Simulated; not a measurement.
# Fe₂O₃, first-principles data

Fe2O3:
```yaml
crystal:
  lattice:
    - [2.54841, 1.47132, 4.59249]
    - [-2.54841, 1.47132, 4.59249]
    - [0.00000, -2.94265, 4.59249]
  atoms:
    - { symbol: Fe, position: [0.35511, 0.35511, 0.35511] }
    - { symbol: Fe, position: [0.14489, 0.14489, 0.14489] }
    - { symbol: Fe, position: [0.64489, 0.64489, 0.64489] }
    - { symbol: Fe, position: [0.85511, 0.85511, 0.85511] }
    - { symbol: O, position: [0.55536, 0.94464, 0.25000] }
    - { symbol: O, position: [0.25000, 0.55536, 0.94464] }
    - { symbol: O, position: [0.94464, 0.25000, 0.55536] }
    - { symbol: O, position: [0.44464, 0.05536, 0.75000] }
    - { symbol: O, position: [0.75000, 0.44464, 0.05536] }
    - { symbol: O, position: [0.05536, 0.75000, 0.44464] }
```
The run is spin-polarised; directions of the spins, atom by atom: ↑ ↑ ↑ ↑ ↑ ↑ ↑ ↑ ↑ ↑.

Space group R-3c (No. 167), corundum; conventional cell a = b = 5.0968 Å, c = 13.7775 Å, α = β = 90.00°, γ = 120.00°.

Method: r²SCAN in a plane-wave PAW code. The cell and atoms are relaxed at this level. Other levels are named where they apply.

**Cell and energy**

```yaml
volume_per_atom: 10.33 Å³
density: 5.13 g/cm³
Formation energy from the elements (no fitted shifts): -1.50 eV/atom
```

**Electronic structure**

```yaml
band_gap: 0.34 eV (indirect)
valence_band_maximum: at Γ
conduction_band_minimum: on the Γ–S0 line, 80 % of the way from Γ (k = 0.000, 0.292, -0.297 in fractions of the reciprocal vectors) (6 equivalent valleys)
smallest_direct_gap_on_the_standard_path: 0.65 eV
electron_effective_mass: 1.5, 2.4, 2.5 mₑ (principal values)
Hole effective mass, band 1 of 2 at the edge: 2.4 along x, 2.5 along z (mₑ)
Hole effective mass, band 2 of 2 at the edge: 0.76 along x, 2.5 along z (mₑ)
```

**Magnetism**

```yaml
magnetic_order: ferromagnetic
net_moment: 2.00 μB per atom
```

**Mechanics**

```yaml
Bulk modulus (Birch–Murnaghan fit): 211 GPa
Pressure derivative B′: 4.2
```

**Charges**

```yaml
bader_charges: Fe +1.88, O -1.26 e
```

Measured values beside these (the calculation is for a static lattice, so differences also hold thermal and zero-point effects unless the basis says static lattice):

| quantity | measured | r²SCAN | basis and source |
|---|---|---|---|
| gap (eV) | 2.60 | 0.34 | photoemission and inverse photoemission; temperature not stated; as given in Gareth S. Parkinson, Surface Science Reports (2016), arXiv:1602.06774 |
| a (Å) | 5.034 | 5.097 | room temperature; as given in Haibo Guo, Amanda S. Barnard, Physical Review B (2011), arXiv:1101.3105 |
| c (Å) | 13.752 | 13.777 | room temperature; as given in Haibo Guo, Amanda S. Barnard, Physical Review B (2011), arXiv:1101.3105 |
| B₀ (GPa) | 204 | 211 | room temperature; 300 K; sources disagree; as given in Stixrude, Lithgow-Bertelloni (2024), HeFESTo parameters 010123, as shipped in burnman 2.1.0 |

The r²SCAN relaxation kept the symmetry of its start. The final state is ferromagnetic, chosen from 2 collinear starts compared on coarse meshes (ties went to the first, and starts can fall back to one state), not a proven ground state. Textbook magnetic order: antiferromagnetic. The program gave a warning on the electronic state, which may not be the lowest. No Hubbard U is applied. The references are the lowest solids computed at this level, not always the standard phases (solids in place of the gases).

Potentials: the later of the program's two PAW sets.
